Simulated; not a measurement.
Pt (fcc (Cu type)): measured values beside static-lattice DFT from the program (plane waves, PAW), each functional on its own relaxed cell.

Basis and source of the measured values:
- a, V: static lattice; 0 K; static lattice: zero-point anharmonic expansion removed; as given in Daniel Mejia-Rodriguez, S. B. Trickey, Physical review. B. (2018), arXiv:1807.09216
- B₀: static lattice; 0 K; corrected for temperature and zero-point phonon effects; as given in H. Levämäki, M. P. J. Punkkinen, K. Kokko et al., Physical Review B (2014), arXiv:1402.3671
- C11, C12, C44: 0 K or low temperature; 0 K; low-temperature values given for 0 K; zero-point effects included; as given in Changle Li, Song Lu, Levente Vitos, Scripta Materialia (2021), arXiv:2102.01972

| quantity | measured | LDA | PBE | PBE+D3(BJ) | PBEsol | r²SCAN | r²SCAN+D4 |
|---|---|---|---|---|---|---|---|
| a (Å) | [?] | 3.894 | 3.970 | 3.928 | 3.918 | 3.940 | 3.930 |
| V (Å³/atom) | [?] | 14.76 | 15.64 | 15.16 | 15.04 | 15.29 | 15.17 |
| B₀ (GPa) | [?] | 307 | 248 | 276 | 287 | 271 | 279 |
| C11 (GPa) | [?] | 383 | 309 | 347 | 360 | 334 | 345 |
| C12 (GPa) | [?] | 269 | 218 | 241 | 251 | 240 | 248 |
| C44 (GPa) | [?] | 91.2 | 73.8 | 88.7 | 87.7 | 72.0 | 76.1 |

Task: What belongs in the gaps?

Result: 
- a (Å), measured: 3.913
- V (Å³/atom), measured: 14.98
- B₀ (GPa), measured: 289
- C11 (GPa), measured: 358
- C12 (GPa), measured: 254
- C44 (GPa), measured: 77.4

Errors where the measurement is reduced to the static lattice: a: LDA -0.5 %, PBE 1.5 %, PBE+D3(BJ) 0.4 %, PBEsol 0.1 %, r²SCAN 0.7 %, r²SCAN+D4 0.4 %; V: LDA -1.5 %, PBE 4.4 %, PBE+D3(BJ) 1.2 %, PBEsol 0.4 %, r²SCAN 2.1 %, r²SCAN+D4 1.3 %; B₀: LDA 6.1 %, PBE -14.4 %, PBE+D3(BJ) -4.6 %, PBEsol -0.7 %, r²SCAN -6.4 %, r²SCAN+D4 -3.4 %.

Where the basis is not the static lattice, differences also hold thermal and zero-point effects, which the calculations leave out.

All cells were relaxed under the symmetry of their starts (and spin orders); stability against distortions was not tested throughout. Rows with no word on spin ran without spin polarisation. Spin–orbit coupling is left out wherever it is not named.

Potentials: the later of the program's two PAW sets.

The program is a plane-wave DFT code.
